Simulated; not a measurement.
Rock-salt BaO

Computed with r²SCAN+SOC (plane waves, PAW).

Run with plane-wave cutoff 560 eV, 10×10×10 k mesh, Fermi–Dirac smearing 0.01 eV, PAW data made under PBE.

Cell (relaxed at this level):

```
BaO
1.0
    0.00000     2.77177     2.77177
    2.77177     0.00000     2.77177
    2.77177     2.77177     0.00000
Ba O
1 1
Cartesian
  0.00000   0.00000   0.00000
  2.77177   2.77177   2.77177
```

```
Property                                              Result
------------------------------------------  ----------------
bulk modulus B0                                     75.8 GPa
band gap                                    2.34 eV (direct)
direct gap at Γ                                      4.62 eV
pressure derivative B′ of the bulk modulus               4.6
```

Measured, for comparison: band gap 4.4 eV (temperature not stated, no zero-point or thermal correction; as tabulated in Abedi et al. (2022), arXiv:2211.14644); bulk modulus 74.1 GPa (300 K, no zero-point or thermal correction; as tabulated in Santana et al. (2016), arXiv:1608.06321). Computed (rounded) less measured: band gap -2.06 eV, bulk modulus +2 %. A static lattice is as a rule a little smaller and stiffer than an uncorrected measurement, which can account for part of this.

Computed values are for the static lattice.
